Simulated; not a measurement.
# Al₂+ (quartet): PBE, BLYP, r2SCAN, B97M-V, PBE0, B3LYP, wB97M-V, B2PLYP over vertical gaps between states, def2-QZVPP

How well do these functionals follow the top wave-function level for Al₂+ (quartet) over vertical gaps between states?

Program: an electronic-structure code, Gaussian basis. Level of theory: def2-QZVPP, all electrons in the functionals, frozen cores in the correlation of double hybrids and RPA. These are calculated values, not measurements.

To be run: PBE, BLYP, r2SCAN, B97M-V, PBE0, B3LYP, wB97M-V, B2PLYP, at charge 1, quartet; charge 1, doublet; charge 1, sextet.

### Step 1. The geometry

The geometry is a PBE0/def2-TZVP stationary point (not a proven minimum).

2 atoms, charge 1, spin multiplicity 4.

Atoms are counted from 1 here; the program's logs count them from 0.

Bond lengths: Al1–Al2 2.509 Å.

No dispersion term is added; B97M-V, wB97M-V hold VV10 nonlocal correlation. B3LYP takes the VWN-RPA correlation.

The geometry shown and the zero of energy belong to the point charge 1, quartet. The yardstick, UCCSD(T), and other wave-function levels (R restricted, U unrestricted, valence and pair active spaces) come from earlier runs.

### Step 2. PBE, charge 1, quartet

Contents of in.yaml:

```yaml
crystal:
  periodic: [false, false, false]
  atoms:
    - {symbol: Al, position_ang: [0.000000, 0.000000, 0.000000]}
    - {symbol: Al, position_ang: [0.000000, 0.000000, 2.508600]}
basis:
  gaussian: {orbitals: "def2-QZVPP.json"}
total_charge: 1
magnetization: {spin_polarized: true, initial_magnetization: 3}
hamiltonian: {xc: {name: PBE}}
output: {orbitals: {seedname: orbitals}}
```

Command:

```sh
dft run in.yaml --threads 1 --pin off --events-out ev --progress --plain --max-ram 2393MiB
```

Output:

```text
Functional definition: PBE
  name "PBE"
  cite "Perdew, Burke & Ernzerhof, Phys. Rev. Lett. 77, 3865 (1996) doi:10.1103/PhysRevLett.77.3865"
  parent pbe
  parameter kappa = 0.804
  parameter beta = 0.06672455060314922
  exchange = pbe_x(kappa = kappa, mu = beta*pi^2/3)
  correlation = pbe_c(beta = beta)
692 factors; their error is unknown
mean field evaluation 1: about -13173.9463 eV, gradient 1.6e1 eV
mean field evaluation 2: about -13173.6264 eV, gradient 1.9e1 eV
mean field evaluation 4: about -13176.1761 eV, gradient 4.2e-1 eV
mean field evaluation 8: about -13176.1702 eV, gradient 3.0e-3 eV
mean field evaluation 16: about -13176.1702 eV, gradient 6.1e-5 eV
mean field evaluation 32: about -13176.1706 eV, gradient 4.0e-2 eV
mean field evaluation 64: about -13176.0724 eV, gradient 2.0e0 eV
mean field -13176.17016000 eV, -484.2153222512 hartree, gradient 3.8e-6 eV, S^2 3.751631; 6 other end points of the search recorded, 0 dependent functions left out
reference -13176.17020978 eV, -484.2153240804 hartree; 14, 11 occupied and 126, 129 virtual orbitals, 692 factors
Total energy: -13176.17020978 eV, -484.2153240804 hartree
```

Run time: 22 s. Hardware: 1 thread of Arm Neoverse N1, shared host; peak memory 0.29 GiB.

From the report: ⟨S²⟩ of the determinant 3.752 (pure quartet: 3.75).

### Step 3. PBE, charge 1, doublet

in.yaml: that of step 2 with these lines changed.

```diff
@@ -8,3 +8,3 @@
 total_charge: 1
-magnetization: {spin_polarized: true, initial_magnetization: 3}
+magnetization: {spin_polarized: true, initial_magnetization: 1}
 hamiltonian: {xc: {name: PBE}}
```

Launched as before.

Output:

```text
Functional definition: PBE
  name "PBE"
  cite "Perdew, Burke & Ernzerhof, Phys. Rev. Lett. 77, 3865 (1996) doi:10.1103/PhysRevLett.77.3865"
  parent pbe
  parameter kappa = 0.804
  parameter beta = 0.06672455060314922
  exchange = pbe_x(kappa = kappa, mu = beta*pi^2/3)
  correlation = pbe_c(beta = beta)
692 factors; their error is unknown
mean field evaluation 1: about -13176.9243 eV, gradient 1.2e1 eV
mean field evaluation 2: about -13176.6531 eV, gradient 1.5e1 eV
mean field evaluation 4: about -13178.1499 eV, gradient 1.9e-1 eV
mean field evaluation 8: about -13178.1432 eV, gradient 1.2e-3 eV
mean field evaluation 16: about -13178.1432 eV, gradient 5.1e-6 eV
mean field evaluation 32: about -13177.9468 eV, gradient 4.6e-1 eV
mean field -13178.14318324 eV, -484.2878295177 hartree, gradient 2.9e-6 eV, S^2 0.755539; 7 other end points of the search recorded, 0 dependent functions left out
reference -13178.14322695 eV, -484.2878311242 hartree; 13, 12 occupied and 127, 128 virtual orbitals, 692 factors
Total energy: -13178.14322695 eV, -484.2878311242 hartree
```

Run time: 19 s. Hardware: 1 thread of Arm Neoverse N1, shared host.

From the report: ⟨S²⟩ of the determinant 0.756 (pure doublet: 0.75).

From charge 1, quartet: -1.973 eV.

### Step 4. PBE, charge 1, sextet

in.yaml: that of step 3 with these lines changed.

```diff
@@ -8,3 +8,3 @@
 total_charge: 1
-magnetization: {spin_polarized: true, initial_magnetization: 1}
+magnetization: {spin_polarized: true, initial_magnetization: 5}
 hamiltonian: {xc: {name: PBE}}
```

Same command.

Output:

```text
Functional definition: PBE
  name "PBE"
  cite "Perdew, Burke & Ernzerhof, Phys. Rev. Lett. 77, 3865 (1996) doi:10.1103/PhysRevLett.77.3865"
  parent pbe
  parameter kappa = 0.804
  parameter beta = 0.06672455060314922
  exchange = pbe_x(kappa = kappa, mu = beta*pi^2/3)
  correlation = pbe_c(beta = beta)
692 factors; their error is unknown
mean field evaluation 1: about -13171.4343 eV, gradient 7.1e0 eV
mean field evaluation 2: about -13171.6954 eV, gradient 5.4e0 eV
mean field evaluation 4: about -13171.8666 eV, gradient 6.8e-2 eV
mean field evaluation 8: about -13171.8598 eV, gradient 7.6e-5 eV
mean field -13171.85981068 eV, -484.0569198351 hartree, gradient 1.6e-5 eV, S^2 8.750034; 0 other end points of the search recorded, 0 dependent functions left out
reference -13171.85986211 eV, -484.0569217254 hartree; 15, 10 occupied and 125, 130 virtual orbitals, 692 factors
Total energy: -13171.85986211 eV, -484.0569217254 hartree
```

It took 5.5 s on 1 thread of Arm Neoverse N1, shared host.

From the report: ⟨S²⟩ of the determinant 8.750 (pure sextet: 8.75).

From charge 1, quartet: +4.310 eV.

### Step 5. BLYP, charge 1, quartet

in.yaml: that of step 4 with these lines changed.

```diff
@@ -8,4 +8,3 @@
 total_charge: 1
-magnetization: {spin_polarized: true, initial_magnetization: 5}
-hamiltonian: {xc: {name: PBE}}
-output: {orbitals: {seedname: orbitals}}
+magnetization: {spin_polarized: true, initial_magnetization: 3}
+hamiltonian: {xc: {name: BLYP}}
```

The command is unchanged.

Output:

```text
Functional definition: BLYP
  name "BLYP"
  cite "Becke, Phys. Rev. A 38, 3098 (1988) doi:10.1103/PhysRevA.38.3098"
  cite "Lee, Yang & Parr, Phys. Rev. B 37, 785 (1988) doi:10.1103/PhysRevB.37.785"
  parameter beta = 0.0042
  parameter a = 0.04918
  parameter b = 0.132
  parameter c = 0.2533
  parameter d = 0.349
  exchange = b88_x(beta = beta)
  correlation = lyp_c(a = a, b = b, c = c, d = d)
692 factors; their error is unknown
mean field evaluation 1: about -13181.5700 eV, gradient 1.6e1 eV
mean field evaluation 2: about -13181.2443 eV, gradient 2.0e1 eV
mean field evaluation 4: about -13183.8904 eV, gradient 3.7e-1 eV
mean field evaluation 8: about -13183.8842 eV, gradient 3.2e-3 eV
mean field evaluation 16: about -13183.8842 eV, gradient 1.4e-5 eV
mean field evaluation 32: about -13183.8842 eV, gradient 3.4e-2 eV
mean field -13183.88423547 eV, -484.4988092957 hartree, gradient 1.2e-6 eV, S^2 3.751580; 6 other end points of the search recorded, 0 dependent functions left out
reference -13183.88450761 eV, -484.4988192970 hartree; 14, 11 occupied and 126, 129 virtual orbitals, 692 factors
Total energy: -13183.88450761 eV, -484.4988192970 hartree
```

It took 22 s on 1 thread of Arm Neoverse N1, shared host; peak memory 0.29 GiB.

From the report: ⟨S²⟩ of the determinant 3.752 (pure quartet: 3.75).

### Step 6. BLYP, charge 1, doublet

in.yaml: that of step 5 with these lines changed.

```diff
@@ -8,3 +8,3 @@
 total_charge: 1
-magnetization: {spin_polarized: true, initial_magnetization: 3}
+magnetization: {spin_polarized: true, initial_magnetization: 1}
 hamiltonian: {xc: {name: BLYP}}
```

Same command.

Output:

```text
Functional definition: BLYP
  name "BLYP"
  cite "Becke, Phys. Rev. A 38, 3098 (1988) doi:10.1103/PhysRevA.38.3098"
  cite "Lee, Yang & Parr, Phys. Rev. B 37, 785 (1988) doi:10.1103/PhysRevB.37.785"
  parameter beta = 0.0042
  parameter a = 0.04918
  parameter b = 0.132
  parameter c = 0.2533
  parameter d = 0.349
  exchange = b88_x(beta = beta)
  correlation = lyp_c(a = a, b = b, c = c, d = d)
692 factors; their error is unknown
mean field evaluation 1: about -13184.8256 eV, gradient 1.3e1 eV
mean field evaluation 2: about -13184.1918 eV, gradient 1.6e1 eV
mean field evaluation 4: about -13186.1139 eV, gradient 6.7e-1 eV
mean field evaluation 8: about -13186.1101 eV, gradient 8.6e-3 eV
mean field evaluation 16: about -13186.1101 eV, gradient 1.4e-5 eV
mean field evaluation 32: about -13185.9533 eV, gradient 1.4e-2 eV
mean field -13186.11006103 eV, -484.5806068766 hartree, gradient 2.1e-6 eV, S^2 0.753738; 8 other end points of the search recorded, 0 dependent functions left out
reference -13186.11032929 eV, -484.5806167347 hartree; 13, 12 occupied and 127, 128 virtual orbitals, 692 factors
Total energy: -13186.11032929 eV, -484.5806167347 hartree
```

It took 27 s on 1 thread of Arm Neoverse N1, shared host; peak memory 0.26 GiB.

From the report: ⟨S²⟩ of the determinant 0.754 (pure doublet: 0.75).

From charge 1, quartet: -2.226 eV.

### Step 7. BLYP, charge 1, sextet

in.yaml: that of step 6 with these lines changed.

```diff
@@ -8,3 +8,3 @@
 total_charge: 1
-magnetization: {spin_polarized: true, initial_magnetization: 1}
+magnetization: {spin_polarized: true, initial_magnetization: 5}
 hamiltonian: {xc: {name: BLYP}}
```

The command is unchanged.

Output:

```text
Functional definition: BLYP
  name "BLYP"
  cite "Becke, Phys. Rev. A 38, 3098 (1988) doi:10.1103/PhysRevA.38.3098"
  cite "Lee, Yang & Parr, Phys. Rev. B 37, 785 (1988) doi:10.1103/PhysRevB.37.785"
  parameter beta = 0.0042
  parameter a = 0.04918
  parameter b = 0.132
  parameter c = 0.2533
  parameter d = 0.349
  exchange = b88_x(beta = beta)
  correlation = lyp_c(a = a, b = b, c = c, d = d)
692 factors; their error is unknown
mean field evaluation 1: about -13178.7308 eV, gradient 7.3e0 eV
mean field evaluation 2: about -13178.9959 eV, gradient 5.7e0 eV
mean field evaluation 4: about -13179.1809 eV, gradient 7.6e-2 eV
mean field evaluation 8: about -13179.1742 eV, gradient 8.6e-5 eV
mean field -13179.17416822 eV, -484.3257175169 hartree, gradient 1.7e-5 eV, S^2 8.750021; 0 other end points of the search recorded, 0 dependent functions left out
reference -13179.17453075 eV, -484.3257308396 hartree; 15, 10 occupied and 125, 130 virtual orbitals, 692 factors
Total energy: -13179.17453075 eV, -484.3257308396 hartree
```

Run time: 5.5 s. Hardware: 1 thread of Arm Neoverse N1, shared host.

From the report: ⟨S²⟩ of the determinant 8.750 (pure sextet: 8.75).

From charge 1, quartet: +4.710 eV.

### Step 8. r2SCAN, charge 1, quartet

in.yaml: that of step 7 with these lines changed.

```diff
@@ -8,3 +8,3 @@
 total_charge: 1
-magnetization: {spin_polarized: true, initial_magnetization: 5}
-hamiltonian: {xc: {name: BLYP}}
+magnetization: {spin_polarized: true, initial_magnetization: 3}
+hamiltonian: {xc: {name: r2SCAN}}
```

Same command.

Output, shortened:

```text
Functional definition: r2SCAN
  name "r2SCAN"
  cite "Furness, Kaplan, Ning, Perdew & Sun, J. Phys. Chem. Lett. 11, 8208 (2020) doi:10.1021/acs.jpclett.0c02405"
  cite "Furness, Kaplan, Ning, Perdew & Sun, J. Phys. Chem. Lett. 11, 9248 (2020) doi:10.1021/acs.jpclett.0c03077"
  parent r2scan
[...]
692 factors; their error is unknown
[...]
mean field -13182.03495211 eV, -484.4308493857 hartree, gradient 1.3e-6 eV, S^2 3.754981; 7 other end points of the search recorded, 0 dependent functions left out
reference -13182.03497284 eV, -484.4308501475 hartree; 14, 11 occupied and 126, 129 virtual orbitals, 692 factors
Total energy: -13182.03497284 eV, -484.4308501475 hartree
```

It took 77 s on 1 thread of Arm Neoverse N1, shared host; peak memory 0.3 GiB.

From the report: ⟨S²⟩ of the determinant 3.755 (pure quartet: 3.75).

### Step 9. r2SCAN, charge 1, doublet

in.yaml: that of step 8 with these lines changed.

```diff
@@ -8,3 +8,3 @@
 total_charge: 1
-magnetization: {spin_polarized: true, initial_magnetization: 3}
+magnetization: {spin_polarized: true, initial_magnetization: 1}
 hamiltonian: {xc: {name: r2SCAN}}
```

Same command.

Output, shortened:

```text
Functional definition: r2SCAN
  name "r2SCAN"
  cite "Furness, Kaplan, Ning, Perdew & Sun, J. Phys. Chem. Lett. 11, 8208 (2020) doi:10.1021/acs.jpclett.0c02405"
  cite "Furness, Kaplan, Ning, Perdew & Sun, J. Phys. Chem. Lett. 11, 9248 (2020) doi:10.1021/acs.jpclett.0c03077"
  parent r2scan
[...]
692 factors; their error is unknown
[...]
mean field -13183.62720122 eV, -484.4893634613 hartree, gradient 7.1e-6 eV, S^2 0.761477; 8 other end points of the search recorded, 0 dependent functions left out
reference -13183.62722054 eV, -484.4893641712 hartree; 13, 12 occupied and 127, 128 virtual orbitals, 692 factors
Total energy: -13183.62722054 eV, -484.4893641712 hartree
```

Wall time 51 s (1 thread of Arm Neoverse N1, shared host); peak memory 0.3 GiB.

From the report: ⟨S²⟩ of the determinant 0.761 (pure doublet: 0.75).

From charge 1, quartet: -1.592 eV.

### Step 10. r2SCAN, charge 1, sextet

in.yaml: that of step 9 with these lines changed.

```diff
@@ -8,3 +8,3 @@
 total_charge: 1
-magnetization: {spin_polarized: true, initial_magnetization: 1}
+magnetization: {spin_polarized: true, initial_magnetization: 5}
 hamiltonian: {xc: {name: r2SCAN}}
```

Same command.

Output:

```text
Functional definition: r2SCAN
  name "r2SCAN"
  cite "Furness, Kaplan, Ning, Perdew & Sun, J. Phys. Chem. Lett. 11, 8208 (2020) doi:10.1021/acs.jpclett.0c02405"
  cite "Furness, Kaplan, Ning, Perdew & Sun, J. Phys. Chem. Lett. 11, 9248 (2020) doi:10.1021/acs.jpclett.0c03077"
  parent r2scan
  parameter k0 = 0.174
  parameter k1 = 0.065
  parameter a1 = 4.9479
  exchange = r2scan_x(k0 = k0, k1 = k1, a1 = a1)
  correlation = r2scan_c
692 factors; their error is unknown
mean field evaluation 1: about -13177.9791 eV, gradient 6.8e0 eV
mean field evaluation 2: about -13178.2210 eV, gradient 4.5e0 eV
mean field evaluation 4: about -13178.3094 eV, gradient 6.1e-2 eV
mean field evaluation 8: about -13178.3029 eV, gradient 2.4e-4 eV
mean field -13178.30293347 eV, -484.2937002306 hartree, gradient 9.5e-6 eV, S^2 8.750162; 0 other end points of the search recorded, 0 dependent functions left out
reference -13178.30295200 eV, -484.2937009115 hartree; 15, 10 occupied and 125, 130 virtual orbitals, 692 factors
Total energy: -13178.30295200 eV, -484.2937009115 hartree
```

Wall time 10 s (1 thread of Arm Neoverse N1, shared host).

From the report: ⟨S²⟩ of the determinant 8.750 (pure sextet: 8.75).

From charge 1, quartet: +3.732 eV.

### Step 11. B97M-V, charge 1, quartet

in.yaml: that of step 10 with these lines changed.

```diff
@@ -8,3 +8,3 @@
 total_charge: 1
-magnetization: {spin_polarized: true, initial_magnetization: 5}
-hamiltonian: {xc: {name: r2SCAN}}
+magnetization: {spin_polarized: true, initial_magnetization: 3}
+hamiltonian: {xc: {name: B97M-V}}
```

Launched as before.

Output, shortened:

```text
Functional definition: B97M-V
  name "B97M-V"
  cite "Mardirossian & Head-Gordon, J. Chem. Phys. 142, 074111 (2015) doi:10.1063/1.4907719"
  cite "Becke, J. Chem. Phys. 107, 8554 (1997) doi:10.1063/1.475007"
  cite "Vydrov & Van Voorhis, J. Chem. Phys. 133, 244103 (2010) doi:10.1063/1.3521275"
  # Of w^i u^j: cxij and so on, Table III.
[...]
  gx(w, u) = cx00 + cx01*u + cx02*u^2 + (cx10 + cx11*u)*w
  gss(w, u) = css00 + css02*u^2 + css10*w + (css32*w^3 + css42*w^4)*u^2
  gos(w, u) = cos00 + cos01*u + cos03*u^3 + cos10*w + cos32*w^3*u^2
[...]
      + integral(e_c_pw_mod_opposite_spin*gos(b97_w_opposite, b97_u_opposite)) + vv10(b, c)
692 factors; their error is unknown
[...]
mean field -13180.14835960 eV, -484.3615183899 hartree, gradient 6.4e-7 eV, S^2 3.752199; 7 other end points of the search recorded, 0 dependent functions left out
reference -13180.14842989 eV, -484.3615209731 hartree; 14, 11 occupied and 126, 129 virtual orbitals, 692 factors
Total energy: -13180.14842989 eV, -484.3615209731 hartree
```

It took 90 s on 1 thread of Arm Neoverse N1, shared host; peak memory 0.41 GiB.

From the report: ⟨S²⟩ of the determinant 3.752 (pure quartet: 3.75).

### Step 12. B97M-V, charge 1, doublet

in.yaml: that of step 11 with these lines changed.

```diff
@@ -8,3 +8,3 @@
 total_charge: 1
-magnetization: {spin_polarized: true, initial_magnetization: 3}
+magnetization: {spin_polarized: true, initial_magnetization: 1}
 hamiltonian: {xc: {name: B97M-V}}
```

Same command.

Output, shortened:

```text
Functional definition: B97M-V
  name "B97M-V"
  cite "Mardirossian & Head-Gordon, J. Chem. Phys. 142, 074111 (2015) doi:10.1063/1.4907719"
  cite "Becke, J. Chem. Phys. 107, 8554 (1997) doi:10.1063/1.475007"
  cite "Vydrov & Van Voorhis, J. Chem. Phys. 133, 244103 (2010) doi:10.1063/1.3521275"
  # Of w^i u^j: cxij and so on, Table III.
[...]
  gx(w, u) = cx00 + cx01*u + cx02*u^2 + (cx10 + cx11*u)*w
  gss(w, u) = css00 + css02*u^2 + css10*w + (css32*w^3 + css42*w^4)*u^2
  gos(w, u) = cos00 + cos01*u + cos03*u^3 + cos10*w + cos32*w^3*u^2
[...]
      + integral(e_c_pw_mod_opposite_spin*gos(b97_w_opposite, b97_u_opposite)) + vv10(b, c)
692 factors; their error is unknown
[...]
mean field -13182.00794956 eV, -484.4298570604 hartree, gradient 2.0e-6 eV, S^2 0.756673; 8 other end points of the search recorded, 0 dependent functions left out
reference -13182.00801351 eV, -484.4298594106 hartree; 13, 12 occupied and 127, 128 virtual orbitals, 692 factors
Total energy: -13182.00801351 eV, -484.4298594106 hartree
```

Run time: 79 s. Hardware: 1 thread of Arm Neoverse N1, shared host; peak memory 0.37 GiB.

From the report: ⟨S²⟩ of the determinant 0.757 (pure doublet: 0.75).

From charge 1, quartet: -1.860 eV.

### Step 13. B97M-V, charge 1, sextet

in.yaml: that of step 12 with these lines changed.

```diff
@@ -8,3 +8,3 @@
 total_charge: 1
-magnetization: {spin_polarized: true, initial_magnetization: 1}
+magnetization: {spin_polarized: true, initial_magnetization: 5}
 hamiltonian: {xc: {name: B97M-V}}
```

Launched as before.

Output, shortened:

```text
Functional definition: B97M-V
  name "B97M-V"
  cite "Mardirossian & Head-Gordon, J. Chem. Phys. 142, 074111 (2015) doi:10.1063/1.4907719"
  cite "Becke, J. Chem. Phys. 107, 8554 (1997) doi:10.1063/1.475007"
  cite "Vydrov & Van Voorhis, J. Chem. Phys. 133, 244103 (2010) doi:10.1063/1.3521275"
  # Of w^i u^j: cxij and so on, Table III.
[...]
  gx(w, u) = cx00 + cx01*u + cx02*u^2 + (cx10 + cx11*u)*w
  gss(w, u) = css00 + css02*u^2 + css10*w + (css32*w^3 + css42*w^4)*u^2
  gos(w, u) = cos00 + cos01*u + cos03*u^3 + cos10*w + cos32*w^3*u^2
[...]
      + integral(e_c_pw_mod_opposite_spin*gos(b97_w_opposite, b97_u_opposite)) + vv10(b, c)
692 factors; their error is unknown
[...]
mean field -13175.67407929 eV, -484.1970916214 hartree, gradient 1.2e-5 eV, S^2 8.750258; 0 other end points of the search recorded, 0 dependent functions left out
reference -13175.67415093 eV, -484.1970942540 hartree; 15, 10 occupied and 125, 130 virtual orbitals, 692 factors
Total energy: -13175.67415093 eV, -484.1970942540 hartree
```

Run time: 19 s. Hardware: 1 thread of Arm Neoverse N1, shared host; peak memory 0.25 GiB.

From the report: ⟨S²⟩ of the determinant 8.750 (pure sextet: 8.75).

From charge 1, quartet: +4.474 eV.

### Step 14. PBE0, charge 1, quartet

in.yaml: that of step 13 with these lines changed.

```diff
@@ -8,3 +8,4 @@
 total_charge: 1
-magnetization: {spin_polarized: true, initial_magnetization: 5}
-hamiltonian: {xc: {name: B97M-V}}
+magnetization: {spin_polarized: true, initial_magnetization: 3}
+hamiltonian: {xc: {name: PBE0}}
+output: {orbitals: {seedname: orbitals}}
```

Launched as before.

Output, shortened:

```text
Functional definition: PBE0
  name "PBE0"
  cite "Adamo & Barone, J. Chem. Phys. 110, 6158 (1999) doi:10.1063/1.478522"
  cite "Perdew, Burke & Ernzerhof, Phys. Rev. Lett. 77, 3865 (1996) doi:10.1103/PhysRevLett.77.3865"
  parent pbe
[...]
802 factors; their error is unknown
[...]
mean field -13177.30088561 eV, -484.2568756508 hartree, gradient 3.0e-6 eV, S^2 3.752379; 6 other end points of the search recorded, 0 dependent functions left out
reference -13177.30092305 eV, -484.2568770267 hartree; 14, 11 occupied and 126, 129 virtual orbitals, 802 factors
Total energy: -13177.30092305 eV, -484.2568770267 hartree
```

Run time: 33 s. Hardware: 1 thread of Arm Neoverse N1, shared host; peak memory 0.36 GiB.

From the report: ⟨S²⟩ of the determinant 3.752 (pure quartet: 3.75).

### Step 15. PBE0, charge 1, doublet

in.yaml: that of step 14 with these lines changed.

```diff
@@ -8,3 +8,3 @@
 total_charge: 1
-magnetization: {spin_polarized: true, initial_magnetization: 3}
+magnetization: {spin_polarized: true, initial_magnetization: 1}
 hamiltonian: {xc: {name: PBE0}}
```

The command is unchanged.

Output:

```text
Functional definition: PBE0
  name "PBE0"
  cite "Adamo & Barone, J. Chem. Phys. 110, 6158 (1999) doi:10.1063/1.478522"
  cite "Perdew, Burke & Ernzerhof, Phys. Rev. Lett. 77, 3865 (1996) doi:10.1103/PhysRevLett.77.3865"
  parent pbe
  parameter a = 0.25
  parameter kappa = 0.804
  parameter beta = 0.06672455060314922
  exchange = (1 - a)*pbe_x(kappa = kappa, mu = beta*pi^2/3) + a*exact_x
  correlation = pbe_c(beta = beta)
802 factors; their error is unknown
mean field evaluation 1: about -13178.4790 eV, gradient 9.5e0 eV
mean field evaluation 2: about -13178.8156 eV, gradient 7.6e0 eV
mean field evaluation 4: about -13179.1033 eV, gradient 9.0e-2 eV
mean field evaluation 8: about -13179.1151 eV, gradient 2.5e-3 eV
mean field evaluation 16: about -13179.1151 eV, gradient 2.1e-5 eV
mean field evaluation 32: about -13179.0058 eV, gradient 1.1e-3 eV
mean field -13179.11508300 eV, -484.3235461752 hartree, gradient 2.0e-6 eV, S^2 0.756560; 7 other end points of the search recorded, 0 dependent functions left out
reference -13179.11511570 eV, -484.3235473770 hartree; 13, 12 occupied and 127, 128 virtual orbitals, 802 factors
Total energy: -13179.11511570 eV, -484.3235473770 hartree
```

Wall time 30 s (1 thread of Arm Neoverse N1, shared host); peak memory 0.34 GiB.

From the report: ⟨S²⟩ of the determinant 0.757 (pure doublet: 0.75).

From charge 1, quartet: -1.814 eV.

(Continued in part 2 of 2.)
